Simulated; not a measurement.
**SiO (singlet): CAM-B3LYP, wB97M-V over a scan of the distance Si1–O2, 6-31G**

How well do these functionals follow the top wave-function level for SiO (singlet) over a scan of the distance Si1–O2?

Program: an electronic-structure code, Gaussian basis. Level of theory: 6-31G, all electrons in the functionals. These are calculated values, not measurements.

The runs, in order: CAM-B3LYP, wB97M-V, at 1.225 Å; 1.355 Å; 1.509 Å; 1.679 Å; 1.878 Å; 2.077 Å; 2.383 Å; 2.770 Å; 3.259 Å; 4.140 Å; 5.171 Å.

24 further runs of the same task are left out: 3 for a known fault of the program, 17 that didn't finish, 4 set aside as unsound or not needed.

## (1) What is computed

The geometry derives from a PBE0/def2-TZVP stationary point (not a proven minimum). One bond is set to the value named and the two fragments are kept rigid.

2 atoms, charge 0, spin multiplicity 1.

Atoms are counted from 1 here; the program's logs count them from 0.

Bond lengths: Si1–O2 1.509 Å.

No dispersion term is added; wB97M-V holds VV10 nonlocal correlation.

The geometry shown and the zero of energy belong to the point 1.509 Å. The yardstick, FCI, and other wave-function levels (R restricted, U unrestricted, valence and pair active spaces) come from earlier runs.

## (2) CAM-B3LYP, 1.225 Å

Input file in.yaml:

```yaml
crystal:
  periodic: [false, false, false]
  atoms:
    - {symbol: Si, position_ang: [0.000000, 0.000000, 0.000000]}
    - {symbol: O, position_ang: [0.000000, 0.000000, 1.225000]}
basis:
  gaussian: {orbitals: 6-31G}
hamiltonian: {xc: {name: CAM-B3LYP}}
```

Run with:

```console
dft run in.yaml --threads 1 --pin off --events-out ev --progress --plain --max-ram 2393MiB
```

Output:

```text
Functional definition: CAM-B3LYP
  name "CAM-B3LYP"
  cite "Yanai, Tew & Handy, Chem. Phys. Lett. 393, 51 (2004) doi:10.1016/j.cplett.2004.06.011"
  cite "Iikura, Tsuneda, Yanai & Hirao, J. Chem. Phys. 115, 3540 (2001) doi:10.1063/1.1383587"
  cite "Becke, Phys. Rev. A 38, 3098 (1988) doi:10.1103/PhysRevA.38.3098"
  cite "Lee, Yang & Parr, Phys. Rev. B 37, 785 (1988) doi:10.1103/PhysRevB.37.785"
  cite "Vosko, Wilk & Nusair, Can. J. Phys. 58, 1200 (1980) doi:10.1139/p80-159"
  parameter alpha = 0.19
  parameter beta = 0.46
  parameter omega = 0.33/bohr
  parameter ac = 0.81
  # Exact exchange under (alpha + beta erf(omega r))/r, Becke's under what is left of 1/r.
  exchange = (1 - alpha - beta)*b88_x + beta*b88_x_sr(omega) + alpha*exact_x + beta*exact_x_lr(omega)
  correlation = (1 - ac)*vwn5_c + ac*lyp_c
220 factors; integrals over basis functions are off by at most 9.3e-5 eV
108 factors; integrals over basis functions are off by at most 2.7e-6 eV
mean field evaluation 1: about -9907.1322 eV, gradient 6.7e1 eV
mean field evaluation 2: about -9879.8378 eV, gradient 1.3e2 eV
mean field evaluation 4: about -9915.8258 eV, gradient 9.8e-1 eV
mean field evaluation 8: about -9915.8306 eV, gradient 1.1e-3 eV
mean field -9915.83064114 eV, -364.4000548705 hartree, gradient 2.1e-5 eV, S^2 0.000000; 0 other end points of the search recorded, 0 dependent functions left out
reference -9915.83071910 eV, -364.4000577355 hartree; 11, 11 occupied and 11, 11 virtual orbitals, 220 factors
Total energy: -9915.83071910 eV, -364.4000577355 hartree
```

Wall time 0.3 s (1 thread of Arm Neoverse V2, shared host).

## (3) CAM-B3LYP, 1.355 Å

Input file in.yaml:

```yaml
crystal:
  periodic: [false, false, false]
  atoms:
    - {symbol: Si, position_ang: [0.000000, 0.000000, 0.000000]}
    - {symbol: O, position_ang: [0.000000, 0.000000, 1.355000]}
basis:
  gaussian: {orbitals: 6-31G}
hamiltonian: {xc: {name: CAM-B3LYP}}
```

Launched as before.

Output, shortened:

```text
Functional definition: CAM-B3LYP
  name "CAM-B3LYP"
  cite "Yanai, Tew & Handy, Chem. Phys. Lett. 393, 51 (2004) doi:10.1016/j.cplett.2004.06.011"
  cite "Iikura, Tsuneda, Yanai & Hirao, J. Chem. Phys. 115, 3540 (2001) doi:10.1063/1.1383587"
  cite "Becke, Phys. Rev. A 38, 3098 (1988) doi:10.1103/PhysRevA.38.3098"
  cite "Lee, Yang & Parr, Phys. Rev. B 37, 785 (1988) doi:10.1103/PhysRevB.37.785"
  cite "Vosko, Wilk & Nusair, Can. J. Phys. 58, 1200 (1980) doi:10.1139/p80-159"
[...]
  # Exact exchange under (alpha + beta erf(omega r))/r, Becke's under what is left of 1/r.
[...]
218 factors; integrals over basis functions are off by at most 1.1e-4 eV
108 factors; integrals over basis functions are off by at most 2.8e-6 eV
[...]
mean field -9920.02035617 eV, -364.5540240578 hartree, gradient 2.7e-6 eV, S^2 0.000000; 0 other end points of the search recorded, 0 dependent functions left out
reference -9920.02043419 eV, -364.5540269251 hartree; 11, 11 occupied and 11, 11 virtual orbitals, 218 factors
Total energy: -9920.02043419 eV, -364.5540269251 hartree
```

Run time: 0.3 s. Hardware: 1 thread of Arm Neoverse V2, shared host.

## (4) CAM-B3LYP, 1.509 Å

Input file in.yaml:

```yaml
crystal:
  periodic: [false, false, false]
  atoms:
    - {symbol: Si, position_ang: [0.000000, 0.000000, 0.000000]}
    - {symbol: O, position_ang: [0.000000, 0.000000, 1.508831]}
basis:
  gaussian: {orbitals: 6-31G}
hamiltonian: {xc: {name: CAM-B3LYP}}
```

Launched as before.

Output, shortened:

```text
Functional definition: CAM-B3LYP
  name "CAM-B3LYP"
  cite "Yanai, Tew & Handy, Chem. Phys. Lett. 393, 51 (2004) doi:10.1016/j.cplett.2004.06.011"
  cite "Iikura, Tsuneda, Yanai & Hirao, J. Chem. Phys. 115, 3540 (2001) doi:10.1063/1.1383587"
  cite "Becke, Phys. Rev. A 38, 3098 (1988) doi:10.1103/PhysRevA.38.3098"
  cite "Lee, Yang & Parr, Phys. Rev. B 37, 785 (1988) doi:10.1103/PhysRevB.37.785"
  cite "Vosko, Wilk & Nusair, Can. J. Phys. 58, 1200 (1980) doi:10.1139/p80-159"
[...]
  # Exact exchange under (alpha + beta erf(omega r))/r, Becke's under what is left of 1/r.
[...]
216 factors; integrals over basis functions are off by at most 1.2e-4 eV
108 factors; integrals over basis functions are off by at most 2.8e-6 eV
[...]
mean field -9921.74181749 eV, -364.6172865944 hartree, gradient 2.4e-5 eV, S^2 0.000000; 0 other end points of the search recorded, 0 dependent functions left out
reference -9921.74189556 eV, -364.6172894635 hartree; 11, 11 occupied and 11, 11 virtual orbitals, 216 factors
Total energy: -9921.74189556 eV, -364.6172894635 hartree
```

Wall time 0.3 s (1 thread of Arm Neoverse V2, shared host).

## (5) CAM-B3LYP, 1.679 Å

Input file in.yaml:

```yaml
crystal:
  periodic: [false, false, false]
  atoms:
    - {symbol: Si, position_ang: [0.000000, 0.000000, 0.000000]}
    - {symbol: O, position_ang: [0.000000, 0.000000, 1.679000]}
basis:
  gaussian: {orbitals: 6-31G}
magnetization: {spin_polarized: true, initial_magnetization: 0}
hamiltonian: {xc: {name: CAM-B3LYP}}
```

Launched as before.

Output, shortened:

```text
Functional definition: CAM-B3LYP
  name "CAM-B3LYP"
  cite "Yanai, Tew & Handy, Chem. Phys. Lett. 393, 51 (2004) doi:10.1016/j.cplett.2004.06.011"
  cite "Iikura, Tsuneda, Yanai & Hirao, J. Chem. Phys. 115, 3540 (2001) doi:10.1063/1.1383587"
  cite "Becke, Phys. Rev. A 38, 3098 (1988) doi:10.1103/PhysRevA.38.3098"
  cite "Lee, Yang & Parr, Phys. Rev. B 37, 785 (1988) doi:10.1103/PhysRevB.37.785"
  cite "Vosko, Wilk & Nusair, Can. J. Phys. 58, 1200 (1980) doi:10.1139/p80-159"
[...]
  # Exact exchange under (alpha + beta erf(omega r))/r, Becke's under what is left of 1/r.
[...]
215 factors; integrals over basis functions are off by at most 1.3e-4 eV
108 factors; integrals over basis functions are off by at most 2.8e-6 eV
[...]
mean field -9921.66578637 eV, -364.6144925025 hartree, gradient 1.3e-5 eV, S^2 0.000000; 1 other end points of the search recorded, 0 dependent functions left out
reference -9921.66586373 eV, -364.6144953456 hartree; 11, 11 occupied and 11, 11 virtual orbitals, 215 factors
Total energy: -9921.66586373 eV, -364.6144953456 hartree
```

Wall time 0.57 s (1 thread of Arm Neoverse V2, shared host).

From the report: ⟨S²⟩ of the determinant 0.000 (pure singlet: 0.00).

From 1.509 Å: +0.076 eV.

## (6) CAM-B3LYP, 1.878 Å

in.yaml: that of step 5 with these lines changed.

```diff
@@ -4,3 +4,3 @@
     - {symbol: Si, position_ang: [0.000000, 0.000000, 0.000000]}
-    - {symbol: O, position_ang: [0.000000, 0.000000, 1.679000]}
+    - {symbol: O, position_ang: [0.000000, 0.000000, 1.878000]}
 basis:
```

Same command.

Output, shortened:

```text
Functional definition: CAM-B3LYP
  name "CAM-B3LYP"
  cite "Yanai, Tew & Handy, Chem. Phys. Lett. 393, 51 (2004) doi:10.1016/j.cplett.2004.06.011"
  cite "Iikura, Tsuneda, Yanai & Hirao, J. Chem. Phys. 115, 3540 (2001) doi:10.1063/1.1383587"
  cite "Becke, Phys. Rev. A 38, 3098 (1988) doi:10.1103/PhysRevA.38.3098"
  cite "Lee, Yang & Parr, Phys. Rev. B 37, 785 (1988) doi:10.1103/PhysRevB.37.785"
  cite "Vosko, Wilk & Nusair, Can. J. Phys. 58, 1200 (1980) doi:10.1139/p80-159"
[...]
  # Exact exchange under (alpha + beta erf(omega r))/r, Becke's under what is left of 1/r.
[...]
215 factors; integrals over basis functions are off by at most 1.8e-4 eV
108 factors; integrals over basis functions are off by at most 3.0e-6 eV
[...]
mean field -9920.48374735 eV, -364.5710533698 hartree, gradient 9.2e-6 eV, S^2 0.000000; 2 other end points of the search recorded, 0 dependent functions left out
reference -9920.48382163 eV, -364.5710560996 hartree; 11, 11 occupied and 11, 11 virtual orbitals, 215 factors
Total energy: -9920.48382163 eV, -364.5710560996 hartree
```

Wall time 0.81 s (1 thread of Arm Neoverse V2, shared host).

From the report: ⟨S²⟩ of the determinant 0.000 (pure singlet: 0.00).

From 1.509 Å: +1.258 eV.

## (7) CAM-B3LYP, 2.077 Å

in.yaml: that of step 6 with these lines changed.

```diff
@@ -4,3 +4,3 @@
     - {symbol: Si, position_ang: [0.000000, 0.000000, 0.000000]}
-    - {symbol: O, position_ang: [0.000000, 0.000000, 1.878000]}
+    - {symbol: O, position_ang: [0.000000, 0.000000, 2.077000]}
 basis:
```

The command is unchanged.

Output, shortened:

```text
Functional definition: CAM-B3LYP
  name "CAM-B3LYP"
  cite "Yanai, Tew & Handy, Chem. Phys. Lett. 393, 51 (2004) doi:10.1016/j.cplett.2004.06.011"
  cite "Iikura, Tsuneda, Yanai & Hirao, J. Chem. Phys. 115, 3540 (2001) doi:10.1063/1.1383587"
  cite "Becke, Phys. Rev. A 38, 3098 (1988) doi:10.1103/PhysRevA.38.3098"
  cite "Lee, Yang & Parr, Phys. Rev. B 37, 785 (1988) doi:10.1103/PhysRevB.37.785"
  cite "Vosko, Wilk & Nusair, Can. J. Phys. 58, 1200 (1980) doi:10.1139/p80-159"
[...]
  # Exact exchange under (alpha + beta erf(omega r))/r, Becke's under what is left of 1/r.
[...]
215 factors; integrals over basis functions are off by at most 2.1e-4 eV
108 factors; integrals over basis functions are off by at most 3.1e-6 eV
[...]
mean field -9919.06625828 eV, -364.5189616072 hartree, gradient 1.6e-5 eV, S^2 0.564101; 8 other end points of the search recorded, 0 dependent functions left out
reference -9919.06633159 eV, -364.5189643013 hartree; 11, 11 occupied and 11, 11 virtual orbitals, 215 factors
Total energy: -9919.06633159 eV, -364.5189643013 hartree
```

Wall time 1.9 s (1 thread of Arm Neoverse V2, shared host).

From the report: ⟨S²⟩ of the determinant 0.564 (pure singlet: 0.00). The determinant is far from a pure spin state, so its energy mixes those of several spin states (harmless only where they are near-degenerate, as at dissociation).

From 1.509 Å: +2.676 eV.

## (8) CAM-B3LYP, 2.383 Å

in.yaml: that of step 7 with these lines changed.

```diff
@@ -4,3 +4,3 @@
     - {symbol: Si, position_ang: [0.000000, 0.000000, 0.000000]}
-    - {symbol: O, position_ang: [0.000000, 0.000000, 2.077000]}
+    - {symbol: O, position_ang: [0.000000, 0.000000, 2.383000]}
 basis:
```

Same command.

Output, shortened:

```text
Functional definition: CAM-B3LYP
  name "CAM-B3LYP"
  cite "Yanai, Tew & Handy, Chem. Phys. Lett. 393, 51 (2004) doi:10.1016/j.cplett.2004.06.011"
  cite "Iikura, Tsuneda, Yanai & Hirao, J. Chem. Phys. 115, 3540 (2001) doi:10.1063/1.1383587"
  cite "Becke, Phys. Rev. A 38, 3098 (1988) doi:10.1103/PhysRevA.38.3098"
  cite "Lee, Yang & Parr, Phys. Rev. B 37, 785 (1988) doi:10.1103/PhysRevB.37.785"
  cite "Vosko, Wilk & Nusair, Can. J. Phys. 58, 1200 (1980) doi:10.1139/p80-159"
[...]
  # Exact exchange under (alpha + beta erf(omega r))/r, Becke's under what is left of 1/r.
[...]
215 factors; integrals over basis functions are off by at most 2.2e-4 eV
108 factors; integrals over basis functions are off by at most 3.2e-6 eV
[...]
mean field -9917.56465326 eV, -364.4637786404 hartree, gradient 1.3e-5 eV, S^2 1.003716; 11 other end points of the search recorded, 0 dependent functions left out
reference -9917.56472769 eV, -364.4637813757 hartree; 11, 11 occupied and 11, 11 virtual orbitals, 215 factors
Total energy: -9917.56472769 eV, -364.4637813757 hartree
```

It took 2.1 s on 1 thread of Arm Neoverse V2, shared host.

From the report: ⟨S²⟩ of the determinant 1.004 (pure singlet: 0.00). The determinant is far from a pure spin state, so its energy mixes those of several spin states (harmless only where they are near-degenerate, as at dissociation).

From 1.509 Å: +4.177 eV.

## (9) CAM-B3LYP, 2.770 Å

in.yaml: that of step 8 with these lines changed.

```diff
@@ -4,3 +4,3 @@
     - {symbol: Si, position_ang: [0.000000, 0.000000, 0.000000]}
-    - {symbol: O, position_ang: [0.000000, 0.000000, 2.383000]}
+    - {symbol: O, position_ang: [0.000000, 0.000000, 2.770000]}
 basis:
```

Launched as before.

Output, shortened:

```text
Functional definition: CAM-B3LYP
  name "CAM-B3LYP"
  cite "Yanai, Tew & Handy, Chem. Phys. Lett. 393, 51 (2004) doi:10.1016/j.cplett.2004.06.011"
  cite "Iikura, Tsuneda, Yanai & Hirao, J. Chem. Phys. 115, 3540 (2001) doi:10.1063/1.1383587"
  cite "Becke, Phys. Rev. A 38, 3098 (1988) doi:10.1103/PhysRevA.38.3098"
  cite "Lee, Yang & Parr, Phys. Rev. B 37, 785 (1988) doi:10.1103/PhysRevB.37.785"
  cite "Vosko, Wilk & Nusair, Can. J. Phys. 58, 1200 (1980) doi:10.1139/p80-159"
[...]
  # Exact exchange under (alpha + beta erf(omega r))/r, Becke's under what is left of 1/r.
[...]
215 factors; integrals over basis functions are off by at most 2.9e-4 eV
108 factors; integrals over basis functions are off by at most 3.3e-6 eV
[...]
mean field -9916.44991471 eV, -364.4228127544 hartree, gradient 5.2e-6 eV, S^2 1.456863; 10 other end points of the search recorded, 0 dependent functions left out
reference -9916.44999103 eV, -364.4228155590 hartree; 11, 11 occupied and 11, 11 virtual orbitals, 215 factors
Total energy: -9916.44999103 eV, -364.4228155590 hartree
```

Wall time 3.5 s (1 thread of Arm Neoverse V2, shared host).

From the report: ⟨S²⟩ of the determinant 1.457 (pure singlet: 0.00). The determinant is far from a pure spin state, so its energy mixes those of several spin states (harmless only where they are near-degenerate, as at dissociation).

From 1.509 Å: +5.292 eV.

## (10) CAM-B3LYP, 3.259 Å

in.yaml: that of step 9 with these lines changed.

```diff
@@ -4,3 +4,3 @@
     - {symbol: Si, position_ang: [0.000000, 0.000000, 0.000000]}
-    - {symbol: O, position_ang: [0.000000, 0.000000, 2.770000]}
+    - {symbol: O, position_ang: [0.000000, 0.000000, 3.259000]}
 basis:
```

Same command.

Output, shortened:

```text
Functional definition: CAM-B3LYP
  name "CAM-B3LYP"
  cite "Yanai, Tew & Handy, Chem. Phys. Lett. 393, 51 (2004) doi:10.1016/j.cplett.2004.06.011"
  cite "Iikura, Tsuneda, Yanai & Hirao, J. Chem. Phys. 115, 3540 (2001) doi:10.1063/1.1383587"
  cite "Becke, Phys. Rev. A 38, 3098 (1988) doi:10.1103/PhysRevA.38.3098"
  cite "Lee, Yang & Parr, Phys. Rev. B 37, 785 (1988) doi:10.1103/PhysRevB.37.785"
  cite "Vosko, Wilk & Nusair, Can. J. Phys. 58, 1200 (1980) doi:10.1139/p80-159"
[...]
  # Exact exchange under (alpha + beta erf(omega r))/r, Becke's under what is left of 1/r.
[...]
215 factors; integrals over basis functions are off by at most 2.4e-4 eV
108 factors; integrals over basis functions are off by at most 3.4e-6 eV
[...]
mean field -9915.87536705 eV, -364.4016985172 hartree, gradient 3.2e-6 eV, S^2 1.784255; 6 other end points of the search recorded, 0 dependent functions left out
reference -9915.87544327 eV, -364.4017013183 hartree; 11, 11 occupied and 11, 11 virtual orbitals, 215 factors
Total energy: -9915.87544327 eV, -364.4017013183 hartree
```

It took 3.4 s on 1 thread of Arm Neoverse V2, shared host.

From the report: ⟨S²⟩ of the determinant 1.784 (pure singlet: 0.00). The determinant is far from a pure spin state, so its energy mixes those of several spin states (harmless only where they are near-degenerate, as at dissociation).

From 1.509 Å: +5.866 eV.

## (11) CAM-B3LYP, 4.140 Å

in.yaml: that of step 10 with these lines changed.

```diff
@@ -4,3 +4,3 @@
     - {symbol: Si, position_ang: [0.000000, 0.000000, 0.000000]}
-    - {symbol: O, position_ang: [0.000000, 0.000000, 3.259000]}
+    - {symbol: O, position_ang: [0.000000, 0.000000, 4.140000]}
 basis:
```

The command is unchanged.

Output, shortened:

```text
Functional definition: CAM-B3LYP
  name "CAM-B3LYP"
  cite "Yanai, Tew & Handy, Chem. Phys. Lett. 393, 51 (2004) doi:10.1016/j.cplett.2004.06.011"
  cite "Iikura, Tsuneda, Yanai & Hirao, J. Chem. Phys. 115, 3540 (2001) doi:10.1063/1.1383587"
  cite "Becke, Phys. Rev. A 38, 3098 (1988) doi:10.1103/PhysRevA.38.3098"
  cite "Lee, Yang & Parr, Phys. Rev. B 37, 785 (1988) doi:10.1103/PhysRevB.37.785"
  cite "Vosko, Wilk & Nusair, Can. J. Phys. 58, 1200 (1980) doi:10.1139/p80-159"
[...]
  # Exact exchange under (alpha + beta erf(omega r))/r, Becke's under what is left of 1/r.
[...]
215 factors; integrals over basis functions are off by at most 4.1e-4 eV
108 factors; integrals over basis functions are off by at most 4.3e-6 eV
[...]
mean field -9915.56866076 eV, -364.3904272690 hartree, gradient 7.4e-6 eV, S^2 1.969987; 9 other end points of the search recorded, 0 dependent functions left out
reference -9915.56874747 eV, -364.3904304558 hartree; 11, 11 occupied and 11, 11 virtual orbitals, 215 factors
Total energy: -9915.56874747 eV, -364.3904304558 hartree
```

Wall time 3.7 s (1 thread of Arm Neoverse V2, shared host).

From the report: ⟨S²⟩ of the determinant 1.970 (pure singlet: 0.00). The determinant is far from a pure spin state, so its energy mixes those of several spin states (harmless only where they are near-degenerate, as at dissociation).

From 1.509 Å: +6.173 eV.

## (12) CAM-B3LYP, 5.171 Å

in.yaml: that of step 11 with these lines changed.

```diff
@@ -4,3 +4,3 @@
     - {symbol: Si, position_ang: [0.000000, 0.000000, 0.000000]}
-    - {symbol: O, position_ang: [0.000000, 0.000000, 4.140000]}
+    - {symbol: O, position_ang: [0.000000, 0.000000, 5.171000]}
 basis:
```

The command is unchanged.

Output, shortened:

```text
Functional definition: CAM-B3LYP
  name "CAM-B3LYP"
  cite "Yanai, Tew & Handy, Chem. Phys. Lett. 393, 51 (2004) doi:10.1016/j.cplett.2004.06.011"
  cite "Iikura, Tsuneda, Yanai & Hirao, J. Chem. Phys. 115, 3540 (2001) doi:10.1063/1.1383587"
  cite "Becke, Phys. Rev. A 38, 3098 (1988) doi:10.1103/PhysRevA.38.3098"
  cite "Lee, Yang & Parr, Phys. Rev. B 37, 785 (1988) doi:10.1103/PhysRevB.37.785"
  cite "Vosko, Wilk & Nusair, Can. J. Phys. 58, 1200 (1980) doi:10.1139/p80-159"
[...]
  # Exact exchange under (alpha + beta erf(omega r))/r, Becke's under what is left of 1/r.
[...]
215 factors; integrals over basis functions are off by at most 1.4e-4 eV
108 factors; integrals over basis functions are off by at most 4.1e-6 eV
[...]
mean field -9915.52112592 eV, -364.3886803958 hartree, gradient 2.5e-6 eV, S^2 2.001471; 13 other end points of the search recorded, 0 dependent functions left out
reference -9915.52121744 eV, -364.3886837591 hartree; 11, 11 occupied and 11, 11 virtual orbitals, 215 factors
Total energy: -9915.52121744 eV, -364.3886837591 hartree
```

Run time: 9 s. Hardware: 1 thread of Arm Neoverse V2, shared host.

From the report: ⟨S²⟩ of the determinant 2.001 (pure singlet: 0.00). The determinant is far from a pure spin state, so its energy mixes those of several spin states (harmless only where they are near-degenerate, as at dissociation).

From 1.509 Å: +6.221 eV.

## (13) wB97M-V, 1.225 Å

Input file in.yaml:

```yaml
crystal:
  periodic: [false, false, false]
  atoms:
    - {symbol: Si, position_ang: [0.000000, 0.000000, 0.000000]}
    - {symbol: O, position_ang: [0.000000, 0.000000, 1.225000]}
basis:
  gaussian: {orbitals: 6-31G}
hamiltonian: {xc: {name: wB97M-V}}
output: {orbitals: {seedname: orbitals}}
```

Launched as before.

Output, shortened:

```text
Functional definition: wB97M-V
  name "wB97M-V"
  cite "Mardirossian & Head-Gordon, J. Chem. Phys. 144, 214110 (2016) doi:10.1063/1.4952647"
  cite "Becke, J. Chem. Phys. 107, 8554 (1997) doi:10.1063/1.475007"
  cite "Vydrov & Van Voorhis, J. Chem. Phys. 133, 244103 (2010) doi:10.1063/1.3521275"
  # Of w^i u^j: cxij and so on, Table III.
[...]
  gx(w, u) = 1 - cx + cx01*u + cx10*w
  gss(w, u) = css00 + css04*u^4 + css10*w + css20*w^2 + css43*w^4*u^3
  gos(w, u) = cos00 + cos10*w + (cos20 + cos21*u)*w^2 + (cos60 + cos61*u)*w^6
[...]
      + integral(e_c_pw_mod_opposite_spin*gos(b97_w_opposite, b97_u_opposite)) + vv10(b, c)
220 factors; integrals over basis functions are off by at most 9.3e-5 eV
103 factors; integrals over basis functions are off by at most 2.7e-6 eV
[...]
mean field -9915.47866404 eV, -364.3871199507 hartree, gradient 2.9e-5 eV, S^2 0.000000; 0 other end points of the search recorded, 0 dependent functions left out
reference -9915.47869369 eV, -364.3871210403 hartree; 11, 11 occupied and 11, 11 virtual orbitals, 220 factors
Total energy: -9915.47869369 eV, -364.3871210403 hartree
```

Wall time 0.96 s (1 thread of Arm Neoverse V2, shared host).

(Part 1 of 2 ends here.)
